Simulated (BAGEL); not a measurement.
# B3LYP/def2-SVP (density fitting with qzvpp-jkfit) run of C3H3NO (oxazole)

What is the energy change on altering one bond length of C3H3NO (oxazole) at B3LYP/def2-SVP (density fitting with qzvpp-jkfit)? 

Program for the calculation: BAGEL 1.2.2.

4 further runs of the same task are left out: 4 set aside as unsound or not needed. Runs told in other sessions of the task aren't counted.

**The experiment to reproduce.**

From NIST CCCBDB, for the gas: dipole moment 1.5 D.

How close the calculation comes is told below.

## 1. The molecule

The species is C3H3NO (8 atoms), meant as a singlet with charge 0. SMILES: `c1cocn1`. The shape is that of a PBE0-D4/def2-TZVP optimisation.

Bond lengths: C1–C2 1.348 Å, C2–O3 1.358 Å, O3–C4 1.344 Å, C1–N5 1.382 Å, C4–N5 1.285 Å, C1–H6 1.078 Å, C2–H7 1.076 Å, C4–H8 1.079 Å. Some angles: C1–C2–O3 107.9°, C2–C1–N5 109.0°, C2–O3–C4 104.3°, O3–C4–N5 114.7°, C1–N5–C4 104.2°, C1–C2–H7 135.2°, O3–C2–H7 117.0°, C2–C1–H6 129.0°, N5–C1–H6 122.1°, O3–C4–H8 116.9°.

## 2. A single-point energy at B3LYP/def2-SVP (density fitting with qzvpp-jkfit)

Contents of input.json:

```json
{ "bagel": [

{
  "title": "molecule",
  "basis": "svp",
  "df_basis": "qzvpp-jkfit",
  "angstrom": true,
  "geometry": [
    { "atom": "C", "xyz": [   -0.061900,    0.929600,    0.395600 ] },
    { "atom": "C", "xyz": [    1.003400,    0.196300,    0.014100 ] },
    { "atom": "O", "xyz": [    0.543600,   -0.991000,   -0.459600 ] },
    { "atom": "C", "xyz": [   -0.792200,   -0.904500,   -0.335200 ] },
    { "atom": "N", "xyz": [   -1.214100,    0.202900,    0.162800 ] },
    { "atom": "H", "xyz": [   -0.086300,    1.920900,    0.818200 ] },
    { "atom": "H", "xyz": [    2.069100,    0.345200,    0.007300 ] },
    { "atom": "H", "xyz": [   -1.369200,   -1.756600,   -0.659100 ] }
  ]
},
{
  "title": "ks",
  "xc_func": "b3lyp"
},
{
  "title": "print",
  "file": "orbitals.molden",
  "orbitals": true
}

]}
```

On the command line:

```console
$ BAGEL_NUM_THREADS=1 BAGEL input.json > input.out
```

Output:

```text
* using 1 threads per process

  ===============================================================
  ===============================================================

  *** Geometry ***

  { "atom" : "C", "xyz" : [     -0.116974,      1.756689,      0.747576 ] },
  { "atom" : "C", "xyz" : [      1.896151,      0.370953,      0.026645 ] },
  { "atom" : "O", "xyz" : [      1.027255,     -1.872719,     -0.868518 ] },
  { "atom" : "C", "xyz" : [     -1.497041,     -1.709257,     -0.633436 ] },
  { "atom" : "N", "xyz" : [     -2.294316,      0.383425,      0.307647 ] },
  { "atom" : "H", "xyz" : [     -0.163083,      3.629975,      1.546174 ] },
  { "atom" : "H", "xyz" : [      3.910032,      0.652333,      0.013795 ] },
  { "atom" : "H", "xyz" : [     -2.587413,     -3.319493,     -1.245518 ] },

  Number of auxiliary basis functions:      433

  Since a DF basis is specified, we compute 2- and 3-index integrals:
    o Being stored without compression. Storage requirement is 0.025 GB

  Number of basis functions:       85
  Number of electrons      :       36

    * METHOD: MOLECULE                             0.36

  *** Kohn-Sham DFT ***

    * Removing 16296 points whose weight is below 1.00e-10
    * Grid points: 102952

  === Nuclear Repulsion ===
   164.2114625628

       - DIIS with orbital gradients will be used.

  === KS iteration (b3lyp / svp) ===
      0       -213.35820943          0.16462811           0.78
      1       -192.92839760          0.19520530           0.44
      2       -205.97926373          0.20108975           0.42
      3       -237.88300810          0.10619736           0.44
      4       -235.19662151          0.13394457           0.45
      5       -245.53062098          0.02691350           0.42
      6       -245.67015251          0.02231812           0.42
      7       -245.87082776          0.00619307           0.42
      8       -245.88672757          0.00245666           0.42
      9       -245.88758849          0.00189606           0.43
     10       -245.88928911          0.00025421           0.42
     11       -245.88931782          0.00004604           0.42
     12       -245.88931845          0.00002999           0.44
     13       -245.88931883          0.00001313           0.44
     14       -245.88931887          0.00000872           0.43
     15       -245.88931891          0.00000179           0.42
     16       -245.88931891          0.00000063           0.41
     17       -245.88931891          0.00000022           0.42
     18       -245.88931891          0.00000015           0.42
     19       -245.88931891          0.00000003           0.42
     20       -245.88931891          0.00000002           0.42
     21       -245.88931891          0.00000001           0.41
    * SCF iteration converged.

    * Permanent dipole moment:
           (   -0.587183,     0.078015,     0.071762) a.u.

    * METHOD: KS                                  10.66

    * METHOD: PRINT                                0.03

  ===============================================================
```

It took 12 s on 1 thread of Intel Xeon Platinum 8259CL at 2.50GHz (Skylake/Cascade Lake), shared host; peak memory 0.41 GiB.

## 3. The distorted shape

Contents of input.json:

```json
{ "bagel": [

{
  "title": "molecule",
  "basis": "svp",
  "df_basis": "qzvpp-jkfit",
  "angstrom": true,
  "geometry": [
    { "atom": "C", "xyz": [      -0.042380,       0.136573,       0.057526 ] },
    { "atom": "C", "xyz": [       1.022920,      -0.596727,      -0.323974 ] },
    { "atom": "O", "xyz": [       0.563120,      -1.784027,      -0.797674 ] },
    { "atom": "C", "xyz": [      -0.772680,      -1.697527,      -0.673274 ] },
    { "atom": "N", "xyz": [      -1.194580,      -0.590127,      -0.175274 ] },
    { "atom": "H", "xyz": [      -0.086300,       1.920900,       0.818200 ] },
    { "atom": "H", "xyz": [       2.088620,      -0.447827,      -0.330774 ] },
    { "atom": "H", "xyz": [      -1.349680,      -2.549627,      -0.997174 ] }
  ]
},

{ "title": "ks", "xc_func": "b3lyp" },

{ "title": "print", "file": "orbitals.molden", "orbitals": true }

]}
```

On the command line:

```console
$ BAGEL_NUM_THREADS=1 BAGEL input.json > input.out
```

Output:

```text
* using 1 threads per process

  ===============================================================
  ===============================================================

  *** Geometry ***

  { "atom" : "C", "xyz" : [     -0.080087,      0.258086,      0.108708 ] },
  { "atom" : "C", "xyz" : [      1.933039,     -1.127651,     -0.612222 ] },
  { "atom" : "O", "xyz" : [      1.064143,     -3.371322,     -1.507385 ] },
  { "atom" : "C", "xyz" : [     -1.460154,     -3.207861,     -1.272303 ] },
  { "atom" : "N", "xyz" : [     -2.257429,     -1.115178,     -0.331220 ] },
  { "atom" : "H", "xyz" : [     -0.163083,      3.629975,      1.546174 ] },
  { "atom" : "H", "xyz" : [      3.946920,     -0.846270,     -0.625072 ] },
  { "atom" : "H", "xyz" : [     -2.550526,     -4.818097,     -1.884386 ] },

  Number of auxiliary basis functions:      433

  Since a DF basis is specified, we compute 2- and 3-index integrals:
    o Being stored without compression. Storage requirement is 0.025 GB

  Number of basis functions:       85
  Number of electrons      :       36

    * METHOD: MOLECULE                             0.37

  *** Kohn-Sham DFT ***

    * Removing 15466 points whose weight is below 1.00e-10
    * Grid points: 103782

  === Nuclear Repulsion ===
   161.5299780664

       - DIIS with orbital gradients will be used.

  === KS iteration (b3lyp / svp) ===
      0       -213.62118885          0.16318534           0.86
      1       -194.62434040          0.17402855           0.44
      2       -208.33378237          0.19203240           0.46
      3       -237.78671031          0.10397827           0.45
      4       -237.73676972          0.10945353           0.46
      5       -244.91577522          0.03838978           0.44
      6       -245.55609007          0.01933132           0.44
      7       -245.54803737          0.01844494           0.45
      8       -245.74674131          0.00352199           0.44
      9       -245.75351835          0.00162806           0.45
     10       -245.75463504          0.00053605           0.44
     11       -245.75473234          0.00029189           0.43
     12       -245.75477348          0.00002907           0.43
     13       -245.75477386          0.00000934           0.44
     14       -245.75477384          0.00001160           0.42
     15       -245.75477393          0.00000316           0.45
     16       -245.75477393          0.00000156           0.43
     17       -245.75477393          0.00000055           0.42
     18       -245.75477393          0.00000032           0.42
     19       -245.75477393          0.00000005           0.43
     20       -245.75477393          0.00000003           0.42
     21       -245.75477393          0.00000001           0.42
    * SCF iteration converged.

    * Permanent dipole moment:
           (   -0.530520,     0.300195,     0.162384) a.u.

    * METHOD: KS                                  10.97

    * METHOD: PRINT                                0.02

  ===============================================================
```

It took 12 s on 1 thread of Intel Xeon Platinum 8259CL at 2.50GHz (Skylake/Cascade Lake), shared host; peak memory 0.41 GiB.

## 4. Summary of results

At B3LYP/def2-SVP (density fitting with qzvpp-jkfit):

```
                                                         quantity          value
                                        first shape: total energy  -245.88932 Eh
                                       first shape: dipole moment         1.52 D
                                         first shape: HOMO energy       -7.11 eV
                                         first shape: LUMO energy       -0.18 eV
                                       first shape: HOMO–LUMO gap        6.93 eV
                                    distorted shape: total energy  -245.75477 Eh
                                   distorted shape: dipole moment         1.60 D
                                     distorted shape: HOMO energy       -7.32 eV
                                     distorted shape: LUMO energy       -2.48 eV
                                   distorted shape: HOMO–LUMO gap        4.83 eV
energy change with the C1–H6 bond stretched from 1.078 to 1.940 Å       3.661 eV
```

**Reading.** With the C1–H6 bond stretched from 1.078 to 1.940 Å the energy rises by 3.66 eV (353 kJ/mol). The first shape isn't relaxed at this level, so the change isn't measured from a minimum. A restricted reference can't describe the breaking bond well at this length. The measured dipole moment is 1.50 D (NIST CCCBDB); the computed value is 0.02 D (1.1 %) too high.
